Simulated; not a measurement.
**Cu₃Au, first-principles data**

Cu₃Au:
```
Cu3Au
1.0
    3.78083     0.00000     0.00000
    0.00000     3.78083     0.00000
    0.00000     0.00000     3.78083
Au Cu
1 3
Direct
  0.00000   0.00000   0.00000
  0.00000   0.50000   0.50000
  0.50000   0.00000   0.50000
  0.50000   0.50000   0.00000
```

Space group Pm-3m (No. 221), Cu3Au type; conventional cell a = b = c = 3.781 Å, α = β = γ = 90.00°.

Method: PBE (plane waves, PAW). Structure relaxed to zero pressure with the same functional. Other levels are named where they apply.

Cell and energy:

* **Volume per atom**: 13.51 Å³
* **Density**: 11.91 g/cm³
* **Formation energy from the elements (no fitted shifts)**: -0.043 eV/atom

Electronic structure:

* **Electronic character**: metallic (no gap)
* **Density of states at the Fermi level**: 0.26 states/eV per atom (mean over ±0.08 eV)
* **Gap with spin–orbit coupling**: none (metallic)

Mechanics:

- Bulk modulus (Birch–Murnaghan fit): 141 GPa
- Pressure derivative B′: 5.3
- Elastic constants (relaxed ions, GPa): C11 = 180, C12 = 123, C44 = 64.5
- Mechanical stability: stable (all eigenvalues of C positive)
- Hill bulk and shear moduli: 142 and 46.5 GPa
- Young's modulus: 126 GPa
- Poisson's ratio: 0.35
- Debye temperature from the elastic constants: 278 K

Phonons:

* **Highest zone-centre frequency**: 205 cm^-1
* **Zone-centre stability**: no imaginary mode at Γ

Charges:

* **Bader charges**: Au -0.53, Cu +0.18 e

Measured values beside these (the calculation is for a static lattice, so differences also hold thermal and zero-point effects unless the basis says static lattice):

| quantity | measured | PBE | basis and source |
|---|---|---|---|
| a (Å) | 3.750 | 3.781 | temperature not stated; as given in Niraj K. Nepal, Santosh Adhikari, Jefferson E. Bates et al., Physical review. B. (2019), arXiv:1905.09348 |
| ΔH_f (eV/atom) | -0.07 | -0.04 | room temperature; 320 K; as given in Niraj K. Nepal, Santosh Adhikari, Jefferson E. Bates et al., Physical review. B. (2019), arXiv:1905.09348 |

Symmetry was held in the PBE relaxation. The run is not spin-polarised. As this level gives no gap, shear constants depend on the k-mesh and smearing (Fermi–Dirac, 0.1 eV here). As this level gives no gap, phonon frequencies hold no LO–TO term and depend on the k-mesh and smearing (Fermi–Dirac, 0.1 eV here). The references are the lowest solids computed at this level, not always the standard phases. Spin–orbit coupling is left out wherever it is not named.

Potentials: the later of the program's two PAW sets.
